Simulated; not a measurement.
According to HSE06 in a plane-wave PAW code, SrO in the rock salt structure (Fm-3m) relaxes to a = 5.154 Å. Sr has 6 nearest neighbours from 2.58 Å (octahedral); O has 6 nearest neighbours from 2.58 Å (octahedral).

It is gapped at this level: 4.79 eV (indirect). The valence maximum lies at Γ and the conduction minimum at X (3 equivalent valleys). Gap from HSE06 with spin–orbit coupling: 4.77 eV (at the special points and the edges found without it).

The bulk modulus is 92.6 GPa. Bader charges are Sr +1.54, O -1.54 e.

Measured, for comparison: a (Å) 5.160 [room temperature; 300 K; as given in Juan A. Santana, Jaron T. Krogel, Paul R. C. Kent et al., The Journal of Chemical Physics (2016), arXiv:1608.06321] against 5.154; B₀ (GPa) 91.0 [room temperature; 300 K; as given in Juan A. Santana, Jaron T. Krogel, Paul R. C. Kent et al., The Journal of Chemical Physics (2016), arXiv:1608.06321] against 92.6. The calculation is for a static lattice.

The HSE06 relaxation kept the symmetry of its start. The hybrid was solved on a coarse mesh, the path and, where they were found, the r²SCAN edge points; its band edges are the extreme levels among these. Scalar-relativistic: spin–orbit coupling is off unless named, which matters more the heavier the elements.

Potentials: the earlier of the program's two PAW sets. The files were generated under PBE; for other functionals the program regenerates the frozen cores, and for LDA and PBEsol the local potential too.
